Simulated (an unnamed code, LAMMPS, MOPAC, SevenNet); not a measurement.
# Ladder of methods for the bulk modulus of zinc-blende ZnS

Reference value: 77.1 GPa (measured, temperature not stated, no zero-point or thermal correction, our sources range from 74.5 to 77.1; as tabulated in Toher et al. (2017), arXiv:1611.05714).

```json
[
 {"level (code)": "ionic model grunwald2012 (rigid ions, LAMMPS)", "value (GPa)": "84.6", "cell (Å³/atom)": "20.54", "difference (%)": "+9.7"},
 {"level (code)": "PM3 semi-empirical Hartree-Fock (MOPAC)", "value (GPa)": "123", "cell (Å³/atom)": "21.81", "difference (%)": "+60"},
 {"level (code)": "SevenNet-0", "value (GPa)": "71.3", "cell (Å³/atom)": "20.25", "difference (%)": "-7.5"},
 {"level (code)": "LDA (unnamed code)", "value (GPa)": "86.5", "cell (Å³/atom)": "18.57", "difference (%)": "+12.2"},
 {"level (code)": "PBE (unnamed code)", "value (GPa)": "69.5", "cell (Å³/atom)": "20.16", "difference (%)": "-9.9"},
 {"level (code)": "PBEsol (unnamed code)", "value (GPa)": "78.9", "cell (Å³/atom)": "19.21", "difference (%)": "+2.3"},
 {"level (code)": "r²SCAN (unnamed code)", "value (GPa)": "78.6", "cell (Å³/atom)": "19.56", "difference (%)": "+1.9"},
 {"level (code)": "B3LYP (VWN-RPA form) (unnamed code)", "value (GPa)": "68.3", "cell (Å³/atom)": "20.74", "difference (%)": "-11.4"},
 {"level (code)": "PBE0 (unnamed code)", "value (GPa)": "76.1", "cell (Å³/atom)": "19.90", "difference (%)": "-1.3"},
 {"level (code)": "r²SCAN0 (unnamed code)", "value (GPa)": "80.9", "cell (Å³/atom)": "19.61", "difference (%)": "+4.9"},
 {"level (code)": "r²SCANh (unnamed code)", "value (GPa)": "79.6", "cell (Å³/atom)": "19.58", "difference (%)": "+3.2"},
 {"level (code)": "Hartree–Fock (unnamed code)", "value (GPa)": "69.3", "cell (Å³/atom)": "21.81", "difference (%)": "-10.1"}
]
```

The reference's temperature isn't stated, so close values are not ranked against it. Off by more than 20 %, or 28 % on the side where a correction would as a rule narrow the miss (bounds picked here): PM3 semi-empirical Hartree-Fock (MOPAC) (+60 %).

The reference isn't brought to a static lattice, while the calculations are for one, so the differences are not the levels' errors alone. A static lattice is as a rule stiffer than a warm one, by over a tenth in soft solids.  PM3 semi-empirical Hartree-Fock (MOPAC): the method was fitted mainly to molecules. PM3 semi-empirical Hartree-Fock (MOPAC): the run uses a supercell at the zone centre in place of a k mesh. Hartree–Fock: the cell is over a tenth larger than the published one: the level's own overestimate first of all, though another phase or state, or a fault of the published cell, is possible. Each level is taken at its own relaxed cell. Cutoffs and k meshes differ between the levels. The unnamed code's density-functional and Hartree–Fock values are scalar-relativistic unless marked +SOC, with PAW data made under PBE.

Empirical potentials (ionic model grunwald2012) are fitted to chosen data: where that held the value shown, agreement is built in, and what lay outside the fit can be far off. Machine-learned potentials (SevenNet-0) are trained on DFT data: a solid inside that data is no test of them.

Differences are worked out from the printed values.

The unnamed code is a program for electronic structure.
